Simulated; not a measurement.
AgI (wurtzite, P6_3mc), r²SCAN in a plane-wave PAW code, all energies at zero smearing, with the estimated change up to a 700 eV cutoff added, with one set of potentials and settings (totals compare only within such a set). Cell of 4 atoms (2 Ag, 2 I): -30265.175 eV.

```csv
element,reference phase,E (eV/atom)
Ag,"R-3m, 3 atoms in the cell",-7603.9440
I,"Cmce, 4 atoms in the cell",-7528.0245
```

Formation energy per atom, worked out: (-30265.175 − 2×(-7603.9440) − 2×(-7528.0245))/4 = -0.309 eV/atom (-30 kJ per mol of atoms), at 0 K, without zero-point energy or fitted corrections.

Measured, for comparison: ΔH_f (eV/atom) -0.32 [room temperature; 298 K; as given in Amanda Wang, Ryan Kingsbury, Matthew McDermott et al., Scientific Reports (2021), doi:10.1038/s41598-021-94550-5] against -0.31. The calculation is for a static lattice.

Symmetry was held in the r²SCAN relaxation; of distortions, only those at the zone centre were tested. No spin polarisation was allowed. The references are the lowest solids computed at this level, not always the standard phases. Spin–orbit coupling is left out wherever it is not named.

Potentials: the later of the program's two PAW sets.
